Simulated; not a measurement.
ZnCu2SnSe4 in space group I-4 (No. 82; Pearson symbol tI16) is relaxed with PBEsol in a plane-wave PAW code. What lattice parameters of the conventional cell result?

a = 5.658 Å, c = 11.317 Å.

Give the free coordinates with the occupied sites.

In one choice of origin and axes:

| atom | site | symmetry | x | y | z |
|---|---|---|---|---|---|
| Zn | 2c | -4.. | 0.0000 | 0.5000 | 0.2500 |
| Cu | 2d | -4.. | 0.5000 | 0.0000 | 0.2500 |
| Cu | 2a | -4.. | 0.0000 | 0.0000 | 0.0000 |
| Sn | 2b | -4.. | 0.0000 | 0.0000 | 0.5000 |
| Se | 8g | 1 | 0.2708 | 0.2608 | 0.3693 |

Is it a metal or does it have a gap at this level?

No gap at this level.

Measured, for comparison: c (Å) 11.360 [temperature not stated; as given in Sergiy Zamulko, Kristian Berland, Clas Persson, physica status solidi (a) (2018), arXiv:1806.03524] against 11.317. The calculation is for a static lattice.

The cell was relaxed with PBEsol under the symmetry of its start. No spin polarisation was allowed. Scalar-relativistic: spin–orbit coupling is off unless named, which matters more the heavier the elements.

Potentials: the later of the program's two PAW sets.
